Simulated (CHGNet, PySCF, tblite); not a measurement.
## How well does each level of theory give the cohesive energy of zinc-blende GaSb?

Reference value: 3.03 eV/atom (measured, zero-point energy (9/8 kB θD) added and atomic spin-orbit splittings removed, spin-orbit-averaged atoms; as tabulated in Paulus et al. (1996), arXiv:cond-mat/9605064).

```json
[
 {"level (code)": "GFN2-xTB (tblite)", "value (eV/atom)": "2.99", "cell (Å³/atom)": "34.52", "error (eV/atom)": "-0.04"},
 {"level (code)": "CHGNet 0.3.0", "value (eV/atom)": "2.83", "cell (Å³/atom)": "30.00", "error (eV/atom)": "-0.20"},
 {"level (code)": "CHGNet-r²SCAN", "value (eV/atom)": "3.30", "cell (Å³/atom)": "28.70", "error (eV/atom)": "+0.27"},
 {"level (code)": "Hartree–Fock (PySCF)", "value (eV/atom)": "1.46 ± 0.05", "cell (Å³/atom)": "29.71", "error (eV/atom)": "-1.57"},
 {"level (code)": "MP2 (PySCF)", "value (eV/atom)": "3.26 ± 0.1", "cell (Å³/atom)": "28.85", "error (eV/atom)": "+0.23"}
]
```

Leaving aside GFN2-xTB (doubt noted below), CHGNet 0.3.0 (doubt noted below), CHGNet-r²SCAN (doubt noted below): Closest of the ranked levels: MP2 (+0.23 eV/atom). Among them Hartree–Fock (-1.57 eV/atom) misses by most. Neither of these two ranked levels lands within 0.1 eV/atom. GFN2-xTB does (-0.04 eV/atom), but its free atoms are run without spin, so that closeness is no proof of accuracy.

A ± on a computed value is a rough bar: the spread of its extrapolation, a floor set from checks against published values, or a statistical error. Density-functional levels without +SOC have no spin–orbit coupling, which shifts binding energies of heavy elements. GFN2-xTB: the free atoms are run in the same model without spin. GFN2-xTB: the method was fitted mainly to molecules. GFN2-xTB: the run uses a supercell at the zone centre in place of a k mesh. CHGNet 0.3.0, CHGNet-r²SCAN: free atoms can lie outside what these potentials were trained on. CHGNet 0.3.0: the energies of CHGNet 0.3.0 can hold anion corrections fitted to measured formation enthalpies. Each level is taken at its own relaxed cell.

Machine-learned potentials (CHGNet 0.3.0, CHGNet-r²SCAN) are trained on DFT data: a solid inside that data is no test of them.

Differences are worked out from the printed values.
